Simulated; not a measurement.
GaSb:
```
CELL_PARAMETERS angstrom
      0.00000     3.05544     3.05544
      3.05544     0.00000     3.05544
      3.05544     3.05544     0.00000
ATOMIC_POSITIONS crystal
  Sb 0.75000 0.75000 0.75000
  Ga 0.00000 0.00000 0.00000
```

Relaxed with PBEsol. Special points in fractions of this cell's reciprocal vectors: Γ (0.000, 0.000, 0.000); X (0.500, 0.000, 0.500); U (0.625, 0.250, 0.625); K (0.375, 0.375, 0.750); L (0.500, 0.500, 0.500); W (0.500, 0.250, 0.750).

Problem. List the band energies nearest the Fermi level at these points for PBEsol with spin–orbit coupling in a plane-wave PAW code.

Solution. In eV from the Fermi level; about four levels below and three above (degenerate sets whole), none deeper than 8.9 eV; points with the same levels are listed once.

```
k                    below                above
-  -----------------------  -------------------
Γ  -0.72 -0.72 -0.22 -0.22  0.00 0.00 0.00 0.00
X  -2.96 -2.96 -2.70 -2.70  0.62 0.62 0.93 0.93
U  -4.00 -3.80 -2.45 -2.43       1.10 1.12 3.53
L  -1.61 -1.61 -1.19 -1.19  0.13 0.13 3.44 3.44
W  -3.82 -3.49 -3.38 -3.36       3.22 3.61 4.02
```

Space group F-43m (zinc blende). The PBEsol relaxation kept the symmetry of its start. The measured gap is 0.84 eV (E0, Γ; static lattice; as given in arXiv:2302.06325), which this level misses. The Fermi level of a semimetal is unsure by some 0.05 eV on such meshes.

Potentials: the later of the program's two PAW sets.
